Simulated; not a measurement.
**CHOSi+ (quintet): correlated methods under varied settings**

What do other methods and options give for CHOSi+ (quintet) at this geometry, and how long do they take?

Computed with an electronic-structure code, Gaussian basis. Level: the settings change from run to run.

20 further runs of the same task are left out: 10 that didn't finish, 10 set aside as unsound or not needed. Runs told in other sessions of the task aren't counted.

## 1. The system

The geometry is a PBE0/def2-TZVP stationary point (not a proven minimum) of the parent state, kept for this charge and spin.

4 atoms, charge 1, spin multiplicity 5.

Atoms are counted from 1 here; the program's logs count them from 0.

Bond lengths: C1–Si2 1.820 Å, C1–H4 1.084 Å, Si2–O3 1.530 Å. Angles: Si2–C1–H4 150.6°, C1–Si2–O3 122.3°.

Coordinates:

```xyz
4

C     0.00000   -0.23156    1.64291
Si    0.00000    0.41951   -0.05615
O     0.00000   -0.49540   -1.28183
H     0.00000   -1.06645    2.33439
```

## 2. CCSD(T) on UHF/cc-pVDZ

Input file in.yaml:

```yaml
crystal:
  periodic: [false, false, false]
  atoms:
    - {symbol: C, position_ang: [0.000000, -0.231556, 1.642911]}
    - {symbol: Si, position_ang: [0.000000, 0.419511, -0.056146]}
    - {symbol: O, position_ang: [0.000000, -0.495400, -1.281834]}
    - {symbol: H, position_ang: [0.000000, -1.066454, 2.334393]}
basis:
  gaussian: {orbitals: cc-pVDZ}
total_charge: 1
magnetization: {spin_polarized: true, initial_magnetization: 4}
correlation: {method: ccsd_t, electrons: valence}
output: {forces: true}
```

Command:

```
$ dft run in.yaml --threads 1 --pin off --events-out ev --progress --plain --max-ram 2393MiB
```

Standard output, cut to the lines that bear on the results:

```text
Functional definition: HF
  name "HF"
  cite "Fock, Z. Phys. 61, 126 (1930) doi:10.1007/BF01340294"
  parent pbe
[...]
490 factors; integrals over basis functions are off by at most 7.5e-4 eV
[...]
mean field -10933.24786841 eV, -401.7894483427 hartree, gradient 3.0e-6 eV, S^2 6.026523; 9 other end points of the search recorded, 0 dependent functions left out
determinant -10933.24786841 eV, -401.7894483427 hartree, with singles and doubles -10941.48273153 eV, -402.0920739804 hartree
determinant -10932.98873937 eV, -401.7799255259 hartree, with singles and doubles -10941.23721498 eV, -402.0830514135 hartree
determinant -10931.43075775 eV, -401.7226707575 hartree, with singles and doubles -10939.88941168 eV, -402.0335205559 hartree
determinant -10933.24786841 eV, -401.7894483427 hartree, with singles and doubles -10941.48593345 eV, -402.0921916487 hartree
determinant -10932.98873937 eV, -401.7799255259 hartree, with singles and doubles -10941.23861085 eV, -402.0831027109 hartree
7 core orbitals not correlated: weight in the atoms' cores, before any rotation towards them, 1.000 or more for the frozen orbitals, at most 0.000 for the correlated occupied ones
reference -10933.24786841 eV, -401.7894483427 hartree; 9, 5 occupied and 35, 39 virtual orbitals, 490 factors
second order -7.25264336 eV of doubles, -0.00000000 eV of singles
cycle   1  -8.23806103 eV  change    4.0e-6 eV  update   4.4e-6
[...]
cycle   8  -8.23806240 eV  change   -4.1e-8 eV  update   1.3e-7
perturbative correction -0.21013243 eV, -0.0077222244 hartree
[...]
Total energy: -10941.69606325 eV, -402.0999137764 hartree
Atom 0 at     0.000000    -0.231556     1.642911 Å, force    -0.000000     0.379067    -0.444883 eV/Å
Atom 1 at     0.000000     0.419511    -0.056146 Å, force    -0.000000     4.878621     6.206923 eV/Å
Atom 2 at     0.000000    -0.495400    -1.281834 Å, force    -0.000000    -4.767141    -6.194558 eV/Å
Atom 3 at     0.000000    -1.066454     2.334393 Å, force    -0.000000    -0.490547     0.432518 eV/Å
Dipole moment:     0.000000     0.202013     0.328044 e Å
```

It took 24 s on 1 thread of Arm Neoverse N1, shared host.

From the report: ⟨S²⟩ of the determinant 6.027 (pure quintet: 6.00); correlation -8.4482 eV; T1 0.022; largest double amplitude 0.03.

## 3. MP2 on ROHF/def2-SVP

in.yaml, as its differences from that of step 2:

```diff
@@ -8,6 +8,5 @@
 basis:
-  gaussian: {orbitals: cc-pVDZ}
+  gaussian: {orbitals: def2-SVP}
 total_charge: 1
-magnetization: {spin_polarized: true, initial_magnetization: 4}
-correlation: {method: ccsd_t, electrons: valence}
-output: {forces: true}
+magnetization: {spin_polarized: false, initial_magnetization: 4}
+correlation: {method: mp2, electrons: outside_noble_gas}
```

Launched as before.

Standard output, cut to the lines that bear on the results:

```text
Functional definition: HF
  name "HF"
  cite "Fock, Z. Phys. 61, 126 (1930) doi:10.1007/BF01340294"
  parent pbe
[...]
492 factors; integrals over basis functions are off by at most 6.4e-4 eV
[...]
mean field -10927.81078565 eV, -401.5896392364 hartree, gradient 2.8e-6 eV, S^2 6.000000; 8 other end points of the search recorded, 0 dependent functions left out
[...]
7 core orbitals not correlated: weight in the atoms' cores, before any rotation towards them, 1.000 or more for the frozen orbitals, at most 0.000 for the correlated occupied ones
reference -10927.81078565 eV, -401.5896392364 hartree; 9, 5 occupied and 35, 39 virtual orbitals, 492 factors
second order -7.33399856 eV of doubles, -0.18127402 eV of singles
Total energy: -10935.32605823 eV, -401.8658204096 hartree
```

Wall time 4.5 s (1 thread of Arm Neoverse N1, shared host).

## 4. CCSD(T) on ROHF/cc-pVDZ

in.yaml, as its differences from that of step 3:

```diff
@@ -8,5 +8,5 @@
 basis:
-  gaussian: {orbitals: def2-SVP}
+  gaussian: {orbitals: cc-pVDZ}
 total_charge: 1
 magnetization: {spin_polarized: false, initial_magnetization: 4}
-correlation: {method: mp2, electrons: outside_noble_gas}
+correlation: {method: ccsd_t, electrons: all, diis_vectors: 2}
```

Same command.

Standard output, cut to the lines that bear on the results:

```text
Functional definition: HF
  name "HF"
  cite "Fock, Z. Phys. 61, 126 (1930) doi:10.1007/BF01340294"
  parent pbe
[...]
490 factors; integrals over basis functions are off by at most 7.5e-4 eV
[...]
mean field -10932.94412423 eV, -401.7782859498 hartree, gradient 2.5e-6 eV, S^2 6.000000; 9 other end points of the search recorded, 0 dependent functions left out
[...]
determinant -10932.94412423 eV, -401.7782859498 hartree, with singles and doubles -10941.75815533 eV, -402.1021956183 hartree
determinant -10932.68732758 eV, -401.7688488469 hartree, with singles and doubles -10941.51270714 eV, -402.0931755638 hartree
determinant -10931.07867569 eV, -401.7097319802 hartree, with singles and doubles -10940.16707965 eV, -402.0437246656 hartree
determinant -10932.94412423 eV, -401.7782859498 hartree, with singles and doubles -10941.76168332 eV, -402.1023252694 hartree
determinant -10932.68732758 eV, -401.7688488469 hartree, with singles and doubles -10941.51462902 eV, -402.0932461916 hartree
reference -10932.94412423 eV, -401.7782859498 hartree; 16, 12 occupied and 35, 39 virtual orbitals, 490 factors
second order -7.68392817 eV of doubles, -0.18201831 eV of singles
cycle   1  -8.81755531 eV  change    3.8e-6 eV  update   1.9e-6
perturbative correction -0.22382518 eV, -0.0082254236 hartree
Total energy: -10941.98550472 eV, -402.1105505541 hartree
```

It took 39 s on 1 thread of Arm Neoverse N1, shared host.

From the report: correlation -9.0414 eV; T1 0.019; largest double amplitude 0.03.

## 5. MP2 on ROHF/cc-pVDZ

in.yaml, as its differences from that of step 4:

```diff
@@ -11,2 +11,3 @@
 magnetization: {spin_polarized: false, initial_magnetization: 4}
-correlation: {method: ccsd_t, electrons: all, diis_vectors: 2}
+correlation: {method: mp2, electrons: outside_noble_gas}
+scf: {lower_state_search: light}
```

Launched as before.

Standard output, cut to the lines that bear on the results:

```text
Functional definition: HF
  name "HF"
  cite "Fock, Z. Phys. 61, 126 (1930) doi:10.1007/BF01340294"
  parent pbe
[...]
490 factors; integrals over basis functions are off by at most 7.5e-4 eV
[...]
mean field -10932.94412423 eV, -401.7782859498 hartree, gradient 2.5e-6 eV, S^2 6.000000; 8 other end points of the search recorded, 0 dependent functions left out
[...]
7 core orbitals not correlated: weight in the atoms' cores, before any rotation towards them, 1.000 or more for the frozen orbitals, at most 0.000 for the correlated occupied ones
reference -10932.94412423 eV, -401.7782859498 hartree; 9, 5 occupied and 35, 39 virtual orbitals, 490 factors
second order -7.38625320 eV of doubles, -0.18001237 eV of singles
Total energy: -10940.51038979 eV, -402.0563410807 hartree
```

Wall time 4.4 s (1 thread of Arm Neoverse N1, shared host).

## 6. BCCD(T) on UHF/cc-pVDZ

in.yaml, as its differences from that of step 5:

```diff
@@ -10,4 +10,4 @@
 total_charge: 1
-magnetization: {spin_polarized: false, initial_magnetization: 4}
-correlation: {method: mp2, electrons: outside_noble_gas}
-scf: {lower_state_search: light}
+magnetization: {spin_polarized: true, initial_magnetization: 4}
+correlation: {method: bccd_t, electrons: outside_noble_gas}
+output: {forces: true}
```

Same command.

Standard output, cut to the lines that bear on the results:

```text
Functional definition: HF
  name "HF"
  cite "Fock, Z. Phys. 61, 126 (1930) doi:10.1007/BF01340294"
  parent pbe
[...]
490 factors; integrals over basis functions are off by at most 7.5e-4 eV
[...]
mean field -10933.24786841 eV, -401.7894483427 hartree, gradient 3.0e-6 eV, S^2 6.026523; 9 other end points of the search recorded, 0 dependent functions left out
determinant -10933.24786841 eV, -401.7894483427 hartree, with singles and doubles -10941.48273153 eV, -402.0920739804 hartree
determinant -10932.98873937 eV, -401.7799255259 hartree, with singles and doubles -10941.23721498 eV, -402.0830514135 hartree
determinant -10931.43075775 eV, -401.7226707575 hartree, with singles and doubles -10939.88941168 eV, -402.0335205559 hartree
determinant -10933.24786841 eV, -401.7894483427 hartree, with singles and doubles -10941.48593345 eV, -402.0921916487 hartree
[...]
7 core orbitals not correlated: weight in the atoms' cores, before any rotation towards them, 1.000 or more for the frozen orbitals, at most 0.000 for the correlated occupied ones
reference -10933.24786841 eV, -401.7894483427 hartree; 9, 5 occupied and 35, 39 virtual orbitals, 490 factors
second order -7.25264336 eV of doubles, -0.00000000 eV of singles
cycle   1  -8.21528078 eV  change    2.3e-2 eV  update   1.1e-2
[...]
cycle  17  -8.21450920 eV  change    1.0e-7 eV  update   1.4e-7
perturbative correction -0.23433010 eV, -0.0086114724 hartree
[...]
Total energy: -10941.69670772 eV, -402.0999374602 hartree
Atom 0 at     0.000000    -0.231556     1.642911 Å, force     0.000000     0.380189    -0.444674 eV/Å
Atom 1 at     0.000000     0.419511    -0.056146 Å, force     0.000000     4.877033     6.203240 eV/Å
Atom 2 at     0.000000    -0.495400    -1.281834 Å, force    -0.000000    -4.765195    -6.192315 eV/Å
Atom 3 at     0.000000    -1.066454     2.334393 Å, force     0.000000    -0.492027     0.433749 eV/Å
Dipole moment:    -0.000000     0.202266     0.328313 e Å
```

Run time: 28 s. Hardware: 1 thread of Arm Neoverse N1, shared host.

From the report: ⟨S²⟩ of the determinant 6.027 (pure quintet: 6.00); correlation -8.4488 eV; largest double amplitude 0.04.

## 7. CISD/6-31G*

Input file in.yaml:

```yaml
crystal:
  periodic: [false, false, false]
  atoms:
    - {symbol: C, position_ang: [0.000000, -0.231556, 1.642911]}
    - {symbol: Si, position_ang: [0.000000, 0.419511, -0.056146]}
    - {symbol: O, position_ang: [0.000000, -0.495400, -1.281834]}
    - {symbol: H, position_ang: [0.000000, -1.066454, 2.334393]}
basis:
  gaussian: {orbitals: "6-31G*"}
total_charge: 1
magnetization: {spin_polarized: false, initial_magnetization: 4}
correlation: {active_space: {ras: {orbitals: [5, 4, 35], electrons: 14, max_holes: 2, max_particles: 2}, fixed_orbitals: true}}
scf: {lower_state_search: light}
```

Same command.

Standard output, cut to the lines that bear on the results:

```text
Functional definition: HF
  name "HF"
  cite "Fock, Z. Phys. 61, 126 (1930) doi:10.1007/BF01340294"
  parent pbe
[...]
467 factors; integrals over basis functions are off by at most 1.1e-3 eV
[...]
mean field -10932.58502319 eV, -401.7650892301 hartree, gradient 2.4e-6 eV, S^2 6.000000; 8 other end points of the search recorded, 0 dependent functions left out
reference -10932.58502319 eV, -401.7650892301 hartree; 16, 12 occupied and 35, 39 virtual orbitals, 467 factors
state -10940.15750137 eV, -402.0433726704 hartree
Total energy: -10940.15750137 eV, -402.0433726704 hartree
```

Wall time 45 s (1 thread of Arm Neoverse N1, shared host).

From the report: 414,474 determinants.

## 8. CASSCF(6,5)/STO-3G

Input file in.yaml:

```yaml
crystal:
  periodic: [false, false, false]
  atoms:
    - {symbol: C, position_ang: [0.000000, -0.231556, 1.642911]}
    - {symbol: Si, position_ang: [0.000000, 0.419511, -0.056146]}
    - {symbol: O, position_ang: [0.000000, -0.495400, -1.281834]}
    - {symbol: H, position_ang: [0.000000, -1.066454, 2.334393]}
basis:
  gaussian: {orbitals: STO-3G}
total_charge: 1
magnetization: {spin_polarized: false, initial_magnetization: 4}
correlation: {active_space: {window: {electrons: 6, orbitals: 5}}}
```

The command is unchanged.

Standard output:

```text
Functional definition: HF
  name "HF"
  cite "Fock, Z. Phys. 61, 126 (1930) doi:10.1007/BF01340294"
  parent pbe
  exchange = exact_x
  correlation = 0
243 factors; integrals over basis functions are off by at most 2.9e-5 eV
mean field evaluation 1: about -10793.2004 eV, gradient 3.3e1 eV
mean field evaluation 2: about -10793.2380 eV, gradient 3.3e1 eV
mean field evaluation 4: about -10802.7337 eV, gradient 6.8e0 eV
mean field evaluation 8: about -10804.0350 eV, gradient 6.0e-1 eV
mean field evaluation 16: about -10804.0664 eV, gradient 2.9e-6 eV
mean field evaluation 32: about -10803.8550 eV, gradient 1.1e0 eV
mean field evaluation 64: about -10803.6534 eV, gradient 5.8e-5 eV
mean field -10804.06642522 eV, -397.0421178678 hartree, gradient 2.9e-6 eV, S^2 6.000000; 7 other end points of the search recorded, 0 dependent functions left out
reference -10804.06642522 eV, -397.0421178678 hartree; 16, 12 occupied and 4, 8 virtual orbitals, 243 factors
state -10804.06642522 eV, -397.0421178678 hartree
Total energy: -10804.06642522 eV, -397.0421178678 hartree
```

Run time: 0.93 s. Hardware: 1 thread of Arm Neoverse N1, shared host.

From the report: 5 determinants; active occupations 2.00, 1.00, 1.00, 1.00, 1.00. With so small a space the active step adds no correlation: the energy is the mean field's.

## 9. CCSD(T) on ROHF/6-31G*

in.yaml, as its differences from that of step 8:

```diff
@@ -8,5 +8,6 @@
 basis:
-  gaussian: {orbitals: STO-3G}
+  gaussian: {orbitals: "6-31G*"}
 total_charge: 1
 magnetization: {spin_polarized: false, initial_magnetization: 4}
-correlation: {active_space: {window: {electrons: 6, orbitals: 5}}}
+correlation: {method: ccsd_t, electrons: outside_noble_gas}
+output: {forces: true}
```

Same command.

Standard output, cut to the lines that bear on the results:

```text
Functional definition: HF
  name "HF"
  cite "Fock, Z. Phys. 61, 126 (1930) doi:10.1007/BF01340294"
  parent pbe
[...]
467 factors; integrals over basis functions are off by at most 1.1e-3 eV
[...]
mean field -10932.58502319 eV, -401.7650892301 hartree, gradient 2.4e-6 eV, S^2 6.000000; 9 other end points of the search recorded, 0 dependent functions left out
[...]
determinant -10932.58502319 eV, -401.7650892301 hartree, with singles and doubles -10940.76675644 eV, -402.0657623812 hartree
determinant -10932.33979043 eV, -401.7560770922 hartree, with singles and doubles -10940.53313353 eV, -402.0571768974 hartree
determinant -10930.70675939 eV, -401.6960643085 hartree, with singles and doubles -10939.15601233 eV, -402.0065686270 hartree
determinant -10932.58502319 eV, -401.7650892301 hartree, with singles and doubles -10940.76990241 eV, -402.0658779933 hartree
[...]
7 core orbitals not correlated: weight in the atoms' cores, before any rotation towards them, 1.000 or more for the frozen orbitals, at most 0.000 for the correlated occupied ones
reference -10932.58502319 eV, -401.7650892301 hartree; 9, 5 occupied and 35, 39 virtual orbitals, 467 factors
second order -7.07611203 eV of doubles, -0.17999887 eV of singles
cycle   1  -8.18487404 eV  change    5.2e-6 eV  update   4.1e-6
[...]
cycle   9  -8.18487414 eV  change   -2.0e-8 eV  update   9.1e-8
perturbative correction -0.20638761 eV, -0.0075846049 hartree
[...]
Total energy: -10940.97628495 eV, -402.0734624119 hartree
Atom 0 at     0.000000    -0.231556     1.642911 Å, force     0.000000     0.223424    -0.559284 eV/Å
Atom 1 at     0.000000     0.419511    -0.056146 Å, force     0.000000     4.135303     5.810126 eV/Å
Atom 2 at     0.000000    -0.495400    -1.281834 Å, force    -0.000000    -4.186168    -5.373684 eV/Å
Atom 3 at     0.000000    -1.066454     2.334393 Å, force    -0.000000    -0.172560     0.122842 eV/Å
Dipole moment:     0.000000     0.206395     0.344166 e Å
```

Run time: 25 s. Hardware: 1 thread of Arm Neoverse N1, shared host.

From the report: correlation -8.3913 eV; T1 0.027; largest double amplitude 0.04.

## 10. CCSD(T)/cc-pVDZ

in.yaml, as its differences from that of step 9:

```diff
@@ -8,6 +8,6 @@
 basis:
-  gaussian: {orbitals: "6-31G*"}
+  gaussian: {orbitals: cc-pVDZ}
 total_charge: 1
-magnetization: {spin_polarized: false, initial_magnetization: 4}
-correlation: {method: ccsd_t, electrons: outside_noble_gas}
-output: {forces: true}
+magnetization: {spin_polarized: true, initial_magnetization: 4}
+hamiltonian: {xc: {name: B3LYP}}
+correlation: {method: ccsd_t, electrons: valence}
```

Same command.

Standard output, cut to the lines that bear on the results:

```text
Functional definition: B3LYP
  name "B3LYP"
  cite "Stephens, Devlin, Chabalowski & Frisch, J. Phys. Chem. 98, 11623 (1994) doi:10.1021/j100096a001"
  cite "Becke, Phys. Rev. A 38, 3098 (1988) doi:10.1103/PhysRevA.38.3098"
  cite "Lee, Yang & Parr, Phys. Rev. B 37, 785 (1988) doi:10.1103/PhysRevB.37.785"
  cite "Vosko, Wilk & Nusair, Can. J. Phys. 58, 1200 (1980) doi:10.1139/p80-159"
[...]
490 factors; integrals over basis functions are off by at most 7.5e-4 eV
[...]
mean field -10962.38354223 eV, -402.8601646067 hartree, gradient 6.5e-6 eV, S^2 6.008354; 4 other end points of the search recorded, 0 dependent functions left out
7 core orbitals not correlated: weight in the atoms' cores, before any rotation towards them, 1.000 or more for the frozen orbitals, at most 0.000 for the correlated occupied ones
reference -10932.66226410 eV, -401.7679277811 hartree; 9, 5 occupied and 35, 39 virtual orbitals, 490 factors
second order -7.79764979 eV of doubles, -0.35388805 eV of singles
cycle   1  -8.40263914 eV  change   -2.6e-1 eV  update   8.3e-2
[...]
cycle  15  -8.71722398 eV  change    3.3e-6 eV  update   9.4e-6
perturbative correction -0.24614859 eV, -0.0090457939 hartree
Total energy: -10941.62563668 eV, -402.0973256476 hartree
```

It took 9.5 s on 1 thread of Arm Neoverse N1, shared host.

From the report: ⟨S²⟩ of the determinant 6.008 (pure quintet: 6.00); correlation -8.9634 eV; T1 0.016; largest double amplitude 0.04. The orbitals are Kohn-Sham ones, so correlation energy and T1 don't compare with those on Hartree-Fock orbitals.

## 11. The runs in one table

Where basis and cores are those of an earlier UCCSDT(Q)/cc-pVDZ run (-10941.7545 eV), and the records show the same count of frozen orbitals and kind of state, the miss against it is given; a blank cell means that this couldn't be shown.

```
                              level         correlated  functions  energy (eV)  from UCCSDT(Q) (meV)    time
             CCSD(T) on UHF/cc-pVDZ            valence         51  -10941.6961                  58.4    24 s
               MP2 on ROHF/def2-SVP  outside noble gas         51  -10935.3261                         4.5 s
            CCSD(T) on ROHF/cc-pVDZ                all         51  -10941.9855                          39 s
                MP2 on ROHF/cc-pVDZ  outside noble gas         51  -10940.5104                1244.1   4.4 s
             BCCD(T) on UHF/cc-pVDZ  outside noble gas         51  -10941.6967                  57.7    28 s
                        CISD/6-31G*            valence         51  -10940.1575                          45 s
                 CASSCF(6,5)/STO-3G                            20  -10804.0664                        0.93 s
             CCSD(T) on ROHF/6-31G*  outside noble gas         51  -10940.9763                          25 s
CCSD(T)/cc-pVDZ (on B3LYP orbitals)            valence         51  -10941.6256                 128.8   9.5 s
```

## 12. What came out

| quantity | value |
| --- | --- |
| runs | 9 |
| quickest | CASSCF(6,5)/STO-3G, 0.93 s |
| slowest | CISD/6-31G*, 45 s |

**Reading.** Total energies in different bases, with other cores or another treatment of relativity can't be set against each other. CISD/6-31G* took 48 times as long as CASSCF(6,5)/STO-3G; the jobs differ in more than the method. Among the correlated runs with a miss given, it spans +58 to +1244 meV. Cores frozen from Kohn-Sham orbitals shift the total energy.
